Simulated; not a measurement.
System: zinc-blende CuCl. Method: r²SCAN (plane waves, PAW).

Settings: plane-wave cutoff 560 eV, 12×12×12 k mesh, Fermi–Dirac smearing 0.01 eV, no spin polarisation, scalar-relativistic PAW data made under PBE.

The direct gap at Γ against volume; x = 100 ln(V/19.220 Å³). One gap is withheld.

```
V (Å³/atom)      x  gap (eV)
-----------  -----  --------
18.067       -6.19         ?
18.452       -4.08     1.063
18.836       -2.02     1.015
19.220        0.00     0.971
19.605        1.98     0.929
19.989        3.92     0.890
20.374        5.83     0.854
```

**Question.** Fit a straight line to the rows shown, give the volume deformation potential and predict the withheld gap.

**Answer.** Means of the 6 rows: x̄ = 0.938, ȳ = 0.9537 eV. Σ(x − x̄)(y − ȳ) = -1.4494 and Σ(x − x̄)² = 68.720, so the slope is -0.0211 eV per unit of x, and dE_g/d ln V = -2.1 eV. At x = -6.19: 0.9537 + (-0.0211) × (-6.19 − (0.938)) = 1.104 eV. The run gives 1.113 eV, 0.009 eV above the line, as the curve bends the same way over all rows.

Measured, for comparison: band gap 3.39 eV (2 K, zero-point motion not removed; as tabulated in arXiv:1206.3780). Computed (rounded) less measured: band gap -2.42 eV.
